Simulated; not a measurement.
**Question.** Ba (bcc (W type), space group No. 229) is relaxed with DFT-LDA with PAW potentials. What lattice parameters of the conventional cell result?

**Answer.** a = 4.751 Å.

Measured, for comparison: a (Å) 4.995 [static lattice; 0 K; as given in Gábor I. Csonka, John P. Perdew, Adrienn Ruzsinszky et al., Physical Review B (2009), arXiv:0903.4037] against 4.751. The calculation is for a static lattice.

Space group Im-3m (bcc (W type)). The cell was relaxed with LDA under the symmetry of its start. The volume lies 14 % below the measured one (static lattice; 0 K; as given in Gábor I. Csonka, John P. Perdew, Adrienn Ruzsinszky et al., Physical Review B (2009), arXiv:0903.4037). Scalar-relativistic: spin–orbit coupling is off unless named, which matters more the heavier the elements.

Potentials: the later of the program's two PAW sets.
